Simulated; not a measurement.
Computed properties of Cu

Cu:
```
Cu
1.0
    0.00000     1.78168     1.78168
    1.78168     0.00000     1.78168
    1.78168     1.78168     0.00000
Cu
1
Direct
  0.00000   0.00000   0.00000
```

Space group Fm-3m (No. 225), fcc (Cu type); conventional cell a = 3.5634 Å, b = 3.5634 Å, c = 3.5634 Å, α = 90.00°, β = 90.00°, γ = 90.00°.

Method: PBE+D3(BJ) (plane waves, PAW). Geometry: relaxed at this level of theory. Other levels are named where they apply.

**Cell and energy**

```yaml
volume_per_atom: 11.31 Å³
density: 9.33 g/cm³
```

**Electronic structure**

```yaml
electronic_character: metallic (no gap)
Density of states at the Fermi level: 0.30 states/eV per atom (mean over ±0.08 eV)
```

**Mechanics**

```yaml
Bulk modulus (Birch–Murnaghan fit): 166 GPa
Pressure derivative B′: 5.0
Elastic constants (relaxed ions, GPa): C11 = 209, C12 = 145, C44 = 98.8
mechanical_stability: stable (all eigenvalues of C positive)
hill_bulk_and_shear_moduli: 167 and 62.9 GPa
Young's modulus: 168 GPa
Poisson's ratio: 0.33
debye_temperature_from_the_elastic_constants: 386 K
```

Measured values beside these (the calculation is for a static lattice, so differences also hold thermal and zero-point effects unless the basis says static lattice):

```tsv
quantity	measured	PBE+D3(BJ)	basis and source
a (Å)	3.595	3.563	static lattice; 0 K; as given in Gábor I. Csonka, John P. Perdew, Adrienn Ruzsinszky et al., Physical Review B (2009), arXiv:0903.4037
B₀ (GPa)	144	166	static lattice; 0 K; 0 K value with the zero-point phonon effect removed; as given in Daniel Mejia-Rodriguez, S. B. Trickey, Physical review. B. (2018), arXiv:1807.09216
C11 (GPa)	176	209	0 K or low temperature; 0 K; extrapolated to 0 K; zero-point effects included; as given in Cristiano Malica, Andrea Dal Corso, Journal of Physics Condensed Matter (2021), arXiv:2109.00459
C12 (GPa)	125	145	0 K or low temperature; 0 K; extrapolated to 0 K; zero-point effects included; as given in Cristiano Malica, Andrea Dal Corso, Journal of Physics Condensed Matter (2021), arXiv:2109.00459
C44 (GPa)	81.8	98.8	0 K or low temperature; 0 K; extrapolated to 0 K; zero-point effects included; as given in Cristiano Malica, Andrea Dal Corso, Journal of Physics Condensed Matter (2021), arXiv:2109.00459
```

Symmetry was held in the PBE+D3(BJ) relaxation. The run is not spin-polarised. The pairwise dispersion correction was not fitted to metals. As this level gives no gap, shear constants depend on the k-mesh and smearing (Fermi–Dirac, 0.1 eV here).

Potentials: the later of the program's two PAW sets.
